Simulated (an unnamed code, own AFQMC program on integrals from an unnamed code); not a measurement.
**CH2N (doublet): AFQMC on the coupled-cluster ladder at distance N1–C2 = 1.940 Å, cc-pVDZ**

Aim: compute CH2N (doublet) with auxiliary-field quantum Monte Carlo on the same integrals as coupled cluster, and set the energies side by side.

Program: unnamed code, Gaussian basis, and an in-house AFQMC program on its integrals; all values are calculated. Level of theory: cc-pVDZ, frozen cores. These are calculated values, not measurements.

Plan: PBE (unrestricted); r2SCAN (unrestricted); PBE0 (unrestricted); B3LYP (unrestricted); wB97M-V (unrestricted); B2PLYP (unrestricted); CCSD(T) on UHF; CCSDT(Q) on UHF; Phaseless AFQMC, CISD trial on UHF; Phaseless AFQMC, single-determinant trial on UHF.

1 further run of the same task is left out (it didn't finish). Runs told in other sessions of the task aren't counted.

### Step 1. What is computed

The geometry derives from a PBE0/def2-TZVP stationary point (not a proven minimum). One bond is set to the value named and the two fragments are kept rigid.

4 atoms, charge 0, spin multiplicity 2.

Atoms are counted from 1 here; the program's logs count them from 0.

Bond lengths: N1–H3 1.020 Å, C2–H4 1.097 Å.

### Step 2. PBE (unrestricted)

Input file in.yaml:

```yaml
crystal:
  periodic: [false, false, false]
  atoms:
    - {symbol: N, position_ang: [0.000000, -0.271339, 0.864587]}
    - {symbol: C, position_ang: [0.000000, 0.309555, -0.986402]}
    - {symbol: H, position_ang: [0.000000, 0.435943, 1.599265]}
    - {symbol: H, position_ang: [0.000000, -0.354005, -1.859827]}
basis:
  gaussian: {orbitals: cc-pVDZ}
magnetization: {spin_polarized: true, initial_magnetization: 1}
hamiltonian: {xc: {name: PBE}}
output: {orbitals: {seedname: orbitals}}
```

Launch:

```bash
$ dft run in.yaml --threads 1 --pin off --events-out ev --progress --plain --max-ram 1382MiB
```

Standard output:

```text
Functional definition: PBE
  name "PBE"
  cite "Perdew, Burke & Ernzerhof, Phys. Rev. Lett. 77, 3865 (1996) doi:10.1103/PhysRevLett.77.3865"
  parent pbe
  parameter kappa = 0.804
  parameter beta = 0.06672455060314922
  exchange = pbe_x(kappa = kappa, mu = beta*pi^2/3)
  correlation = pbe_c(beta = beta)
494 factors; their error is unknown
mean field evaluation 1: about -2540.9565 eV, gradient 3.9e1 eV
mean field evaluation 2: about -2402.3994 eV, gradient 1.1e2 eV
mean field evaluation 4: about -2545.7559 eV, gradient 2.2e1 eV
mean field evaluation 8: about -2548.5360 eV, gradient 3.2e0 eV
mean field evaluation 16: about -2548.6369 eV, gradient 2.5e-3 eV
mean field evaluation 32: about -2548.5240 eV, gradient 1.2e-1 eV
mean field evaluation 64: about -2547.5152 eV, gradient 6.6e-1 eV
mean field -2548.63692955 eV, -93.6606796330 hartree, gradient 3.4e-5 eV, S^2 1.282942; 10 other end points of the search recorded, 0 dependent functions left out
reference -2548.63695140 eV, -93.6606804359 hartree; 8, 7 occupied and 30, 31 virtual orbitals, 494 factors
Total energy: -2548.63695140 eV, -93.6606804359 hartree
```

Wall time 0.99 s (1 thread of AMD EPYC 9R45 (Zen 5), shared host).

From the report: ⟨S²⟩ of the determinant 1.283 (pure doublet: 0.75). The determinant of PBE (⟨S²⟩ 1.28) is far from a pure spin state, so its energy mixes those of several spin states; that is harmless only where they are near-degenerate.

### Step 3. r2SCAN (unrestricted)

Edit in.yaml of step 2 so:

```diff
@@ -10,3 +10,2 @@
 magnetization: {spin_polarized: true, initial_magnetization: 1}
-hamiltonian: {xc: {name: PBE}}
-output: {orbitals: {seedname: orbitals}}
+hamiltonian: {xc: {name: r2SCAN}}
```

Same command.

Standard output, cut to the lines that bear on the results:

```text
Functional definition: r2SCAN
  name "r2SCAN"
  cite "Furness, Kaplan, Ning, Perdew & Sun, J. Phys. Chem. Lett. 11, 8208 (2020) doi:10.1021/acs.jpclett.0c02405"
  cite "Furness, Kaplan, Ning, Perdew & Sun, J. Phys. Chem. Lett. 11, 9248 (2020) doi:10.1021/acs.jpclett.0c03077"
  parent r2scan
[...]
494 factors; their error is unknown
[...]
mean field -2550.43803459 eV, -93.7268690221 hartree, gradient 5.7e-6 eV, S^2 1.535970; 6 other end points of the search recorded, 0 dependent functions left out
reference -2550.43804100 eV, -93.7268692577 hartree; 8, 7 occupied and 30, 31 virtual orbitals, 494 factors
Total energy: -2550.43804100 eV, -93.7268692577 hartree
```

It took 2.1 s on 1 thread of AMD EPYC 9R45 (Zen 5), shared host.

From the report: ⟨S²⟩ of the determinant 1.536 (pure doublet: 0.75). The determinant of r2SCAN (⟨S²⟩ 1.54) is far from a pure spin state, so its energy mixes those of several spin states; that is harmless only where they are near-degenerate.

### Step 4. PBE0 (unrestricted)

Edit in.yaml of step 3 so:

```diff
@@ -10,2 +10,3 @@
 magnetization: {spin_polarized: true, initial_magnetization: 1}
-hamiltonian: {xc: {name: r2SCAN}}
+hamiltonian: {xc: {name: PBE0}}
+output: {orbitals: {seedname: orbitals}}
```

Same command.

Standard output, cut to the lines that bear on the results:

```text
Functional definition: PBE0
  name "PBE0"
  cite "Adamo & Barone, J. Chem. Phys. 110, 6158 (1999) doi:10.1063/1.478522"
  cite "Perdew, Burke & Ernzerhof, Phys. Rev. Lett. 77, 3865 (1996) doi:10.1103/PhysRevLett.77.3865"
  parent pbe
[...]
357 factors; integrals over basis functions are off by at most 1.2e-3 eV
[...]
mean field -2548.55192336 eV, -93.6575557131 hartree, gradient 3.6e-6 eV, S^2 1.555138; 7 other end points of the search recorded, 0 dependent functions left out
reference -2548.55193918 eV, -93.6575562944 hartree; 8, 7 occupied and 30, 31 virtual orbitals, 357 factors
Total energy: -2548.55193918 eV, -93.6575562944 hartree
```

Wall time 1.1 s (1 thread of AMD EPYC 9R45 (Zen 5), shared host).

From the report: ⟨S²⟩ of the determinant 1.555 (pure doublet: 0.75). The determinant of PBE0 (⟨S²⟩ 1.56) is far from a pure spin state, so its energy mixes those of several spin states; that is harmless only where they are near-degenerate.

### Step 5. B3LYP (unrestricted)

Edit in.yaml of step 4 so:

```diff
@@ -10,3 +10,2 @@
 magnetization: {spin_polarized: true, initial_magnetization: 1}
-hamiltonian: {xc: {name: PBE0}}
-output: {orbitals: {seedname: orbitals}}
+hamiltonian: {xc: {name: B3LYP}}
```

Same command.

Standard output, cut to the lines that bear on the results:

```text
Functional definition: B3LYP
  name "B3LYP"
  cite "Stephens, Devlin, Chabalowski & Frisch, J. Phys. Chem. 98, 11623 (1994) doi:10.1021/j100096a001"
  cite "Becke, Phys. Rev. A 38, 3098 (1988) doi:10.1103/PhysRevA.38.3098"
  cite "Lee, Yang & Parr, Phys. Rev. B 37, 785 (1988) doi:10.1103/PhysRevB.37.785"
  cite "Vosko, Wilk & Nusair, Can. J. Phys. 58, 1200 (1980) doi:10.1139/p80-159"
[...]
357 factors; integrals over basis functions are off by at most 1.2e-3 eV
[...]
mean field -2551.76569866 eV, -93.7756597770 hartree, gradient 8.6e-6 eV, S^2 1.479926; 6 other end points of the search recorded, 0 dependent functions left out
reference -2551.76585860 eV, -93.7756656545 hartree; 8, 7 occupied and 30, 31 virtual orbitals, 357 factors
Total energy: -2551.76585860 eV, -93.7756656545 hartree
```

Run time: 1.1 s. Hardware: 1 thread of AMD EPYC 9R45 (Zen 5), shared host.

From the report: ⟨S²⟩ of the determinant 1.480 (pure doublet: 0.75). The determinant of B3LYP (⟨S²⟩ 1.48) is far from a pure spin state, so its energy mixes those of several spin states; that is harmless only where they are near-degenerate.

### Step 6. wB97M-V (unrestricted)

Edit in.yaml of step 5 so:

```diff
@@ -10,2 +10,3 @@
 magnetization: {spin_polarized: true, initial_magnetization: 1}
-hamiltonian: {xc: {name: B3LYP}}
+hamiltonian: {xc: {name: wB97M-V}}
+output: {orbitals: {seedname: orbitals}}
```

The command is unchanged.

Standard output, cut to the lines that bear on the results:

```text
Functional definition: wB97M-V
  name "wB97M-V"
  cite "Mardirossian & Head-Gordon, J. Chem. Phys. 144, 214110 (2016) doi:10.1063/1.4952647"
  cite "Becke, J. Chem. Phys. 107, 8554 (1997) doi:10.1063/1.475007"
  cite "Vydrov & Van Voorhis, J. Chem. Phys. 133, 244103 (2010) doi:10.1063/1.3521275"
  # Of w^i u^j: cxij and so on, Table III.
[...]
  gx(w, u) = 1 - cx + cx01*u + cx10*w
  gss(w, u) = css00 + css04*u^4 + css10*w + css20*w^2 + css43*w^4*u^3
  gos(w, u) = cos00 + cos10*w + (cos20 + cos21*u)*w^2 + (cos60 + cos61*u)*w^6
[...]
      + integral(e_c_pw_mod_opposite_spin*gos(b97_w_opposite, b97_u_opposite)) + vv10(b, c)
357 factors; integrals over basis functions are off by at most 1.2e-3 eV
109 factors; integrals over basis functions are off by at most 1.1e-5 eV
[...]
mean field -2550.24771487 eV, -93.7198749016 hartree, gradient 2.2e-6 eV, S^2 1.540159; 6 other end points of the search recorded, 0 dependent functions left out
reference -2550.24773899 eV, -93.7198757878 hartree; 8, 7 occupied and 30, 31 virtual orbitals, 357 factors
Total energy: -2550.24773899 eV, -93.7198757878 hartree
```

It took 3.1 s on 1 thread of AMD EPYC 9R45 (Zen 5), shared host.

From the report: ⟨S²⟩ of the determinant 1.540 (pure doublet: 0.75). The determinant of wB97M-V (⟨S²⟩ 1.54) is far from a pure spin state, so its energy mixes those of several spin states; that is harmless only where they are near-degenerate.

### Step 7. B2PLYP (unrestricted)

Edit in.yaml of step 6 so:

```diff
@@ -10,3 +10,3 @@
 magnetization: {spin_polarized: true, initial_magnetization: 1}
-hamiltonian: {xc: {name: wB97M-V}}
-output: {orbitals: {seedname: orbitals}}
+hamiltonian: {xc: {name: B2PLYP}}
+correlation: {electrons: outside_noble_gas}
```

The command is unchanged.

Standard output, cut to the lines that bear on the results:

```text
Functional definition: B2PLYP
  name "B2PLYP"
  cite "Grimme, J. Chem. Phys. 124, 034108 (2006) doi:10.1063/1.2148954"
  cite "Becke, Phys. Rev. A 38, 3098 (1988) doi:10.1103/PhysRevA.38.3098"
  cite "Lee, Yang & Parr, Phys. Rev. B 37, 785 (1988) doi:10.1103/PhysRevB.37.785"
[...]
357 factors; integrals over basis functions are off by at most 1.2e-3 eV
[...]
mean field -2546.74249835 eV, -93.5910605702 hartree, gradient 8.9e-7 eV, S^2 1.651990; 10 other end points of the search recorded, 0 dependent functions left out
2 core orbitals not correlated: weight in the atoms' cores, before any rotation towards them, 1.000 or more for the frozen orbitals, at most 0.000 for the correlated occupied ones
reference -2546.74259844 eV, -93.5910642485 hartree; 6, 5 occupied and 30, 31 virtual orbitals, 357 factors
second order -8.19478867 eV of doubles, -0.00000000 eV of singles
Total energy: -2548.95519138 eV, -93.6723755393 hartree
```

Run time: 1.7 s. Hardware: 1 thread of AMD EPYC 9R45 (Zen 5), shared host.

From the report: ⟨S²⟩ of the determinant 1.652 (pure doublet: 0.75). The determinant of B2PLYP (⟨S²⟩ 1.65) is far from a pure spin state, so its energy mixes those of several spin states; that is harmless only where they are near-degenerate.

### Step 8. CCSD(T) on UHF

Edit in.yaml of step 7 so:

```diff
@@ -10,3 +10,2 @@
 magnetization: {spin_polarized: true, initial_magnetization: 1}
-hamiltonian: {xc: {name: B2PLYP}}
-correlation: {electrons: outside_noble_gas}
+correlation: {method: ccsd_t, electrons: outside_noble_gas, hamiltonian_folder: ham}
```

Same command.

Standard output, cut to the lines that bear on the results:

```text
Functional definition: HF
  name "HF"
  cite "Fock, Z. Phys. 61, 126 (1930) doi:10.1007/BF01340294"
  parent pbe
[...]
357 factors; integrals over basis functions are off by at most 1.2e-3 eV
[...]
mean field -2537.69473461 eV, -93.2585613856 hartree, gradient 1.9e-6 eV, S^2 2.124325; 18 other end points of the search recorded, 0 dependent functions left out
determinant -2537.69473461 eV, -93.2585613856 hartree, with singles and doubles -2544.60835638 eV, -93.5126322994 hartree
determinant -2537.56144374 eV, -93.2536630365 hartree, with singles and doubles -2544.43885518 eV, -93.5064032454 hartree
determinant -2536.64132020 eV, -93.2198491200 hartree, with singles and doubles -2543.60836591 eV, -93.4758833277 hartree
determinant -2536.58315619 eV, -93.2177116321 hartree, with singles and doubles -2544.02554626 eV, -93.4912144225 hartree
[...]
determinant -2537.56144374 eV, -93.2536630365 hartree, with singles and doubles -2544.52134235 eV, -93.5094345928 hartree
determinant -2535.56269181 eV, -93.1802102580 hartree, with singles and doubles -2544.30105355 eV, -93.5013391289 hartree
determinant -2535.54535594 eV, -93.1795731765 hartree, with singles and doubles -2544.32314818 eV, -93.5021510914 hartree
2 core orbitals not correlated: weight in the atoms' cores, before any rotation towards them, 1.000 or more for the frozen orbitals, at most 0.000 for the correlated occupied ones
reference -2537.69473461 eV, -93.2585613856 hartree; 6, 5 occupied and 30, 31 virtual orbitals, 357 factors
second order -5.39886584 eV of doubles, -0.00000000 eV of singles
cycle   1  -6.99466394 eV  change    1.6e-6 eV  update   4.7e-6
[...]
cycle   3  -6.99465781 eV  change    2.4e-6 eV  update   2.2e-6
perturbative correction -0.31325491 eV, -0.0115119056 hartree
WARN: the results are in doubt because among natural orbitals full CI differs from the method by -0.095 eV
Total energy: -2545.00264733 eV, -93.5271222246 hartree
In doubt: among natural orbitals full CI differs from the method by -0.095 eV
```

Run time: 3.7 s. Hardware: 1 thread of AMD EPYC 9R45 (Zen 5), shared host.

From the report: ⟨S²⟩ of the determinant 2.124 (pure doublet: 0.75); correlation -7.3079 eV; T1 0.084; largest double amplitude 0.11. The determinant of CCSD(T) (⟨S²⟩ 2.12) is far from a pure spin state, so its energy mixes those of several spin states; high orders of coupled cluster remove much of that, low ones don't. The program marks this result as in doubt; its last lines say why.

This run also writes the integrals to the folder ham.

(Continued in part 2 of 2.)
